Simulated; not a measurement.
CdS, first-principles data

CdS:
```
CdS
1.0
    0.00000     2.96331     2.96331
    2.96331     0.00000     2.96331
    2.96331     2.96331     0.00000
S Cd
1 1
Direct
  0.75000   0.75000   0.75000
  0.00000   0.00000   0.00000
```

Space group F-43m (No. 216), zinc blende; conventional cell a = b = c = 5.9266 Å, α = β = γ = 90.00°.

Method: DFT-PBE with PAW potentials. Structure relaxed to zero pressure with the same functional. Other levels are named where they apply.

Cell and energy:

* **Volume per atom**: 26.02 Å³
* **Density**: 4.61 g/cm³
* **Formation energy from the elements (no fitted shifts)**: -0.66 eV/atom

Electronic structure:

* **Band gap**: 1.04 eV (direct)
* **Valence-band maximum**: at Γ
* **Conduction-band minimum**: at Γ
* **Electron effective mass**: 0.12 mₑ (isotropic)
* **Hole effective mass, band 1 of 3 at the edge**: 0.82 along [100], 3.5 along [110], 1.7 along [111] (mₑ)
* **Hole effective mass, band 2 of 3 at the edge**: 0.82 along [100], 0.82 along [110], 1.7 along [111] (mₑ)
* **Hole effective mass, band 3 of 3 at the edge**: 0.13 along [100], 0.11 along [110], 0.11 along [111] (mₑ)

Mechanics:

Bulk modulus (Birch–Murnaghan fit): 53.4 GPa
Pressure derivative B′: 4.6

Measured values beside these (the calculation is for a static lattice, so differences also hold thermal and zero-point effects unless the basis says static lattice):

```tsv
quantity	measured	PBE	basis and source
gap (eV)	2.48	1.04 (no spin–orbit coupling)	0 K or low temperature; 4 K; as given in arXiv:1206.3780
a (Å)	5.832	5.927	room temperature; as given in arXiv:1206.3780
```

The PBE relaxation kept the symmetry of its start. The references are the lowest solids computed at this level, not always the standard phases. Spin–orbit coupling is left out wherever it is not named.

Potentials: the later of the program's two PAW sets.
